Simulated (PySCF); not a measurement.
**SiO (SMILES O=[Si]): PBE0/def2-TZVPPD**

Aim: the vertical singlet–triplet gap of SiO at PBE0/def2-TZVPPD, from 2 runs. 

Program for the calculation: PySCF 2.14.0.

5 further runs of the same task are left out: 5 set aside as unsound or not needed.

**What is known from experiment.**

The adiabatic ionisation energy of gaseous SiO is estimated as $11.59 \pm 0.01$ eV from 1+1 REMPI of a laser-ablated plume in a Paul trap, allowing for a lowering of the threshold by the trap field of at most about 17 meV [1]. An earlier photoelectron value, quoted in the same work, is $11.61 \pm 0.01$ eV [1]. The two agree within their uncertainties, though the photoelectron value is reported to disagree with an earlier fit to a Rydberg series [1].

The $A\,^1\Pi \leftarrow X\,^1\Sigma^+$ absorption of SiO in solid neon is a vibrational progression that starts at about 235 nm at 6 K [2] and extends to shorter wavelengths. A very weak progression from laser-vaporised $\mathrm{Mg_2SiO_4}$, also in neon, originates at 234 nm at 6.3 K [3]. In the gas, REMPI places the (5,0) band at 213.977 nm and the (6,0) band at 210.47 nm [1]. These are origins and single vibronic bands, not vertical excitation energies.

The Si–O stretching fundamental in solid neon lies at 1228 $\mathrm{cm^{-1}}$ at 6.3 K [3]; a second study, at 6.5 K, finds 1228.5 $\mathrm{cm^{-1}}$ in one experiment and 1228.0 $\mathrm{cm^{-1}}$ in the others [4]. Anharmonicity puts the harmonic wavenumber of the free molecule roughly 12 $\mathrm{cm^{-1}}$ above its fundamental.

Sources

[1] "IP determination and 1+1 REMPI spectrum of SiO at 210-220 nm with implications for SiO$^{+}$ ion trap loading" (2017, arXiv:1710.08905)
[2] "Formation of silicon oxide grains at low temperature" (2013, arXiv:1312.5517)
[3] "Cold condensation of dust in the ISM" (2015, arXiv:1502.00388)
[4] "Separate silicate and carbonaceous solids formed from mixed atomic and molecular species diffusing in neon ice" (2020, arXiv:2002.10728)

The runs below aren't set against these values.

## 1. The structure to begin with

The species is SiO (2 atoms), meant as a singlet with charge 0. SMILES: `O=[Si]`. Geometry: relaxed at PBE0-D4/def2-TZVP.

Bond lengths: O1–Si2 1.509 Å.

## 2. The energy at PBE0/def2-TZVPPD

job.py

```python
from pyscf import gto, dft

mol = gto.M(
    atom='O -0.640700 0.231500 -0.324000; Si 0.640700 -0.231500 0.324000',
    basis='def2-tzvppd',
    max_memory=1860,
    spin=0,
    verbose=3,
)

calc0 = dft.RKS(mol, xc='pbe0')
calc0.conv_tol = 1e-10
calc0.grids.level = 5
calc0.kernel()
if not calc0.converged:
    calc0 = calc0.newton().run(calc0.mo_coeff, calc0.mo_occ)

e_final = calc0.e_tot
print('E = %.10f Eh' % e_final)
```

Launch:

```console
$ OMP_NUM_THREADS=1 python job.py
```

Log:

```text
converged SCF energy = -364.559563287734
E = -364.5595632877 Eh
```

Wall time 6.3 s (1 thread of Arm Neoverse V1, shared host); peak memory 0.4 GiB.

## 3. The triplet at the same level

input.py

```python
from pyscf import gto, dft

system = gto.M(
    atom='''
O     -1.210748     0.437472    -0.612271
Si     1.210748    -0.437472     0.612271
''',
    verbose=3,
    spin=2,
    basis='def2-tzvppd',
    max_memory=1860,
    unit='bohr',
    charge=0,
)

myscf = dft.UKS(system, xc='pbe0')
myscf.conv_tol = 1e-10
myscf.grids.level = 5
myscf.kernel()
if not myscf.converged:
    myscf = myscf.newton().run(myscf.mo_coeff, myscf.mo_occ)

e_final = myscf.e_tot
print(f'total energy: {e_final:.8f} hartree')
```

Launch:

```console
$ OMP_NUM_THREADS=1 python input.py
```

Log:

```text
WARN: HOMO -0.0913211350081154 >= LUMO -0.320887136112553

WARN: HOMO -0.0602632717930651 >= LUMO -0.106673971190595

WARN: HOMO -0.182363762145371 >= LUMO -0.243680287069104

WARN: HOMO -0.187632113622158 >= LUMO -0.228403954001038

WARN: HOMO -0.184484800276408 >= LUMO -0.223523037904307

WARN: HOMO -0.183121504065134 >= LUMO -0.221836905216072

WARN: HOMO -0.183160537723218 >= LUMO -0.221680564532342

WARN: HOMO -0.182938469023469 >= LUMO -0.221446944766861

WARN: HOMO -0.182938581758833 >= LUMO -0.221542046089681

WARN: HOMO -0.182907234694142 >= LUMO -0.221528363402584

WARN: HOMO -0.182905845353432 >= LUMO -0.221532992850982

WARN: HOMO -0.182905907309582 >= LUMO -0.221533959989962

WARN: HOMO -0.182905855464249 >= LUMO -0.221533646311585

converged SCF energy = -364.414742821107  <S^2> = 2.0086627  2S+1 = 3.0057696
total energy: -364.41474282 hartree
```

Run time: 11 s. Hardware: 1 thread of Arm Neoverse V1, shared host; peak memory 0.41 GiB.

## 4. Outcome

Level: PBE0/def2-TZVPPD.

| quantity | value |
| --- | --- |
| singlet: total energy | -364.55956 Eh |
| singlet: dipole moment | 3.13 D |
| singlet: HOMO energy | -8.83 eV |
| singlet: LUMO energy | -2.03 eV |
| singlet: HOMO–LUMO gap | 6.80 eV |
| triplet: total energy | -364.41474 Eh |
| triplet: dipole moment | 2.53 D |
| triplet: HOMO energy (highest over α and β) | -4.98 eV |
| triplet: ⟨S²⟩ | 2.009 |
| vertical energy of the triplet above the singlet | 3.941 eV |

**Reading.** At this shape the triplet lies 3.94 eV (380 kJ/mol) above the singlet.
